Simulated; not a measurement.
## Data sheet: Bi2Te2Se (DFT)

Bi$_{2}$Te$_{2}$Se:
Space group R-3m, hexagonal axes (No. 166); a = 4.3089 Å, b = 4.3089 Å, c = 31.0706 Å, α = 90.00°, β = 90.00°, γ = 120.00°

```json
[
 {"atom": "Bi", "site": "6c", "symmetry": "3m", "x": "0.0000", "y": "0.0000", "z": "0.3929"},
 {"atom": "Te", "site": "6c", "symmetry": "3m", "x": "0.0000", "y": "0.0000", "z": "0.2174"},
 {"atom": "Se", "site": "3a", "symmetry": "-3m", "x": "0.0000", "y": "0.0000", "z": "0.0000"}
]
```
(The calculation used a cell of 5 atoms; values per cell refer to that cell.)

Space group R-3m (No. 166); conventional cell a = 4.3089 Å, b = 4.3089 Å, c = 31.0706 Å, α = 90.00°, β = 90.00°, γ = 120.00°.

Method: the unnamed program at the r²SCAN+D4 level (PAW). Geometry: relaxed at this level of theory. Other levels are named where they apply.

**Cell and energy**

```json
{
  "volume_per_atom": "33.31 Å³",
  "density": "7.50 g/cm³",
  "Formation energy from the elements (no fitted shifts)": "-0.35 eV/atom"
}
```

**Electronic structure**

```json
{
  "band_gap": "0.59 eV (direct)",
  "valence_band_maximum": "at Γ",
  "conduction_band_minimum": "at Γ",
  "electron_effective_mass": "0.089, 0.089, 0.24 mₑ (principal values)",
  "hole_effective_mass": "0.21 mₑ (isotropic)"
}
```

**Mechanics**

```json
{
  "Bulk modulus (Birch–Murnaghan fit)": "242 kbar",
  "Pressure derivative B′": "12.8"
}
```

**Charges**

```json
{
  "bader_charges": "Bi +0.89, Te -0.45, Se -0.88 e"
}
```

Measured values beside these (the calculation is for a static lattice, so differences also hold thermal and zero-point effects unless the basis says static lattice):

| quantity | measured | r²SCAN+D4 | basis and source |
|---|---|---|---|
| gap (eV) | 0.30 | 0.59 (no spin–orbit coupling) | optical gap; room temperature; 295 K; phase assumed; as given in Ana Akrap, Michaël Tran, Alberto Ubaldini et al., Physical Review B (2012), arXiv:1209.3593 |

The first step of the workflow began from a Materials Project structure, measured or hypothetical; the Crystallography Open Database copy checked does not list it. Whether it is the stable phase at ambient conditions was not checked. The cell was relaxed with r²SCAN+D4 under the symmetry of its start; its stability against distortions is not shown here. The references are the lowest solids computed at this level, not always the standard phases. Scalar-relativistic: spin–orbit coupling is off unless named, which matters more the heavier the elements.

Potentials: the later of the program's two PAW sets.
